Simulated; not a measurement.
# C2H4N2O: reading failed and doubtful runs

Aim: try 3 inputs for C2H4N2O as typed, read how each ends, and find what has to change.

Program: an electronic-structure code, Gaussian basis. Level of theory: the settings change from run to run. These are calculated values, not measurements.

## 1. The geometry

The structure was relaxed beforehand with PBE0-D4 in a triple-zeta def2 set.

9 atoms, charge 0, spin multiplicity 1.

Atoms are counted from 1 here; the program's logs count them from 0.

Bond lengths: N1–C2 1.251 Å, N1–H6 1.020 Å, C2–O3 1.320 Å, C2–C4 1.433 Å, O3–C4 1.613 Å, C4–N5 1.359 Å, C4–H7 1.083 Å, N5–H8 1.007 Å, N5–H9 1.007 Å. Angles: C2–N1–H6 110.7°, N1–C2–O3 142.0°, N1–C2–C4 146.3°, O3–C2–C4 71.6°, C2–O3–C4 57.5°, C2–C4–O3 50.9°, C2–C4–N5 123.3°, C2–C4–H7 119.2°, O3–C4–N5 120.1°, O3–C4–H7 107.3°, N5–C4–H7 116.2°, C4–N5–H8 117.2°, C4–N5–H9 116.8°, H8–N5–H9 114.3°.

## 2. Attempt 1

File in.yaml:

```yaml
crystal:
  periodic: [false, false, false]
  atoms:
    - {symbol: N, position_ang: [0.474578, 1.141792, 0.016507]}
    - {symbol: C, position_ang: [0.299031, 0.538385, -0.252098]}
    - {symbol: O, position_ang: [-0.116676, 0.091097, -0.818800]}
    - {symbol: C, position_ang: [0.179796, -0.371392, -0.015826]}
    - {symbol: N, position_ang: [-0.376600, -0.657170, 0.591415]}
    - {symbol: H, position_ang: [0.347162, 1.564420, -0.409429]}
    - {symbol: H, position_ang: [0.653046, -0.913999, -0.215895]}
    - {symbol: H, position_ang: [-0.594220, -1.413084, 0.470408]}
    - {symbol: H, position_ang: [-0.918130, -0.307180, 0.829089]}
basis:
  gaussian: {orbitals: "6-31++G**"}
total_charge: 1
magnetization: {spin_polarized: true, initial_magnetization: 1}
hamiltonian: {xc: {name: LC-wPBE}}
scf: {lower_state_search: full}
```

Run with:

```bash
dft run in.yaml --threads 2 --pin off --events-out ev --progress --plain --max-ram 4352MiB
```

The log of the run:

```text
Functional definition: LC-wPBE
  name "LC-wPBE"
  cite "Vydrov & Scuseria, J. Chem. Phys. 125, 234109 (2006) doi:10.1063/1.2409292"
  cite "Heyd & Scuseria, J. Chem. Phys. 120, 7274 (2004) doi:10.1063/1.1668634"
  cite "Ernzerhof & Perdew, J. Chem. Phys. 109, 3313 (1998) doi:10.1063/1.476928"
  cite "Perdew, Burke & Ernzerhof, Phys. Rev. Lett. 77, 3865 (1996) doi:10.1103/PhysRevLett.77.3865"
  parent pbe
  parameter omega = 0.4/bohr
  exchange = pbe_x_sr(omega) + exact_x_lr(omega)
  correlation = pbe_c
1182 factors; their error is unknown
418 factors; integrals over basis functions are off by at most 1.2e-5 eV
mean field evaluation 1: about -6984.9691 eV, gradient 9.4e1 eV
mean field evaluation 2: about -7000.6181 eV, gradient 6.2e1 eV
mean field evaluation 4: about -7011.8198 eV, gradient 1.8e0 eV
mean field evaluation 8: about -7011.8350 eV, gradient 7.1e-2 eV
mean field evaluation 16: about -7011.7911 eV, gradient 3.2e-4 eV
mean field evaluation 32: about -7011.8243 eV, gradient 6.0e-1 eV
mean field evaluation 64: about -7011.7911 eV, gradient 1.2e-4 eV
mean field -7011.79109225 eV, -257.6785698774 hartree, gradient 5.3e-5 eV, S^2 0.752083; 3 other end points of the search recorded, 0 dependent functions left out
reference -7011.79109242 eV, -257.6785698838 hartree; 19, 18 occupied and 100, 101 virtual orbitals, 1182 factors
Total energy: -7011.79109242 eV, -257.6785698838 hartree
```

Run time: 9.5 s. Hardware: 2 threads of Arm Neoverse V1, shared host.

What is wrong: It ended without an error, which proves nothing about the input. The geometry is squeezed well below its size. The shortest distance is 0.61 Å (N1–H6), against 1.01 Å in the relaxed molecule. It also asks for charge 1 and multiplicity 2, another species or state than the molecule above. Its energy is no property of the relaxed molecule. To mend it, use the relaxed coordinates, and set charge and spin to those of the species named.

## 3. Attempt 2

File in.yaml:

```yaml
crystal:
  periodic: [false, false, false]
  atoms:
    - {symbol: N, position_ang: [0.790964, 1.902987, 0.023581]}
    - {symbol: C, position_ang: [0.427187, 0.769121, -0.360140]}
    - {symbol: O, position_ang: [-0.166680, 0.151828, -1.364667]}
    - {symbol: C, position_ang: [0.299660, -0.618986, -0.026376]}
    - {symbol: N, position_ang: [-0.627667, -1.095284, 0.844878]}
    - {symbol: H, position_ang: [0.578604, 2.607366, -0.682381]}
    - {symbol: H, position_ang: [1.088410, -1.305712, -0.308421]}
    - {symbol: H, position_ang: [-0.990367, -2.018692, 0.672011]}
    - {symbol: H, position_ang: [-1.311614, -0.438828, 1.184413]}
basis:
  gaussian: {orbitals: def2-SVP}
total_charge: 1
magnetization: {spin_polarized: true, initial_magnetization: 1}
hamiltonian: {xc: {name: PBE0}, dispersion: d2}
scf: {lower_state_search: off}
output: {forces: true}
```

Launched as before.

The log of the run:

```text
Error: YAML parse error: error: line 17 column 45: hamiltonian.dispersion: `d2` is not `none`, `rvv10`, `d3bj`, `d3bjatm`, `d4` or a map `{method: …, s8: …, a1: …, a2_bohr: …}` (numbers without units, a2 in bohr) or `{method: …, functional: …}`
  --> <input>:17:45
   |
15 | total_charge: 1
16 | magnetization: {spin_polarized: true, initial_magnetization: 1}
17 | hamiltonian: {xc: {name: PBE0}, dispersion: d2}
   |                                             ^ hamiltonian.dispersion: `d2` is not `none`, `rvv10`, `d3bj`, `d3bjatm`, `d4` or a map `{method: …, s8: …, a1: …, a2_bohr: …}` (numbers without units, a2 in bohr) or `{method: …, functional: …}`
18 | scf: {lower_state_search: off}
19 | output: {forces: true}
   |
```

Run time: 0.05 s. Hardware: 2 threads of Arm Neoverse V1, shared host.

**Diagnosis.** Refused before any calculation. d2 isn't among the dispersion terms that the program offers. It also asks for charge 1 and multiplicity 2, another species or state than the molecule above. Fix: name d3bj, d3bjatm, d4 or rvv10, or leave the key out, and set charge and spin to those of the species named.

## 4. Attempt 3

File in.yaml:

```yaml
crystal:
  periodic: [false, false, false]
  atoms:
    - {symbol: N, position_ang: [0.790964, 1.902987, 0.023581]}
    - {symbol: C, position_ang: [0.427187, 0.769121, -0.360140]}
    - {symbol: O, position_ang: [-0.166680, 0.151828, -1.364667]}
    - {symbol: C, position_ang: [0.299660, -0.618986, -0.026376]}
    - {symbol: N, position_ang: [-0.627667, -1.095284, 0.844878]}
    - {symbol: H, position_ang: [0.578604, 2.607366, -0.682381]}
    - {symbol: H, position_ang: [1.088410, -1.305712, -0.308421]}
    - {symbol: H, position_ang: [-0.990367, -2.018692, 0.672011]}
    - {symbol: H, position_ang: [-1.311614, -0.438828, 1.184413]}
basis:
  gaussian: {orbitals: def2-SVP}
total_charge: -2
hamiltonian: {xc: {name: HF}}
correlation: {method: ccsd}
```

Same command.

The log of the run (excerpt; [...] marks lines left out):

```text
Functional definition: HF
  name "HF"
  cite "Fock, Z. Phys. 61, 126 (1930) doi:10.1007/BF01340294"
  parent pbe
[...]
914 factors; integrals over basis functions are off by at most 1.1e-3 eV
[...]
a density is far from that of the atoms, so the factors are made again for it
966 factors; integrals over basis functions are off by at most 1.2e-3 eV
[...]
mean field -7103.39026913 eV, -261.0447775396 hartree, gradient 6.7e-6 eV, S^2 0.000000; 3 other end points of the search recorded, 0 dependent functions left out; unrestricted orbitals would lower it
unrestricted determinant -7104.71646467 eV, -261.0935143268 hartree, S^2 0.9765
5 core orbitals not correlated: weight in the atoms' cores, before any rotation towards them, 1.000 or more for the frozen orbitals, at most 0.000 for the correlated occupied ones
reference -7103.39026913 eV, -261.0447775396 hartree; 15, 15 occupied and 70, 70 virtual orbitals, 966 factors
second order -23.11183638 eV of doubles, -0.00000000 eV of singles
cycle   1  -22.51758965 eV  change    5.9e-1 eV  update   1.7e-1
[...]
cycle  20  -23.44999064 eV  change   -1.6e-5 eV  update   1.6e-5
Total energy: -7126.84025977 eV, -261.9065488007 hartree
```

Run time: 9.5 s. Hardware: 2 threads of Arm Neoverse V1, shared host.

Diagnosis: It ended without an error, which proves nothing about the input. The charge is far from anything that the molecule holds. It asks for charge -2; the species has 0. Its energy belongs to another ion. To mend it, type the charge that the molecule really has.

## 5. How the tries ended

```csv
attempt,level,ended,cause,time
1,LC-wPBE/6-31++G**,converged,the geometry is squeezed well below its size,9.5 s
2,PBE0/def2-SVP,refused,d2 isn't among the dispersion terms that the program offers,0.05 s
3,CCSD/def2-SVP,converged,the charge is far from anything that the molecule holds,9.5 s
```

In words: 2 converged, 1 refused. A refusal costs next to no computing time. The dangerous case is the input that converges on a wrong geometry, charge, spin, basis or grid: often only a look at the input shows it.
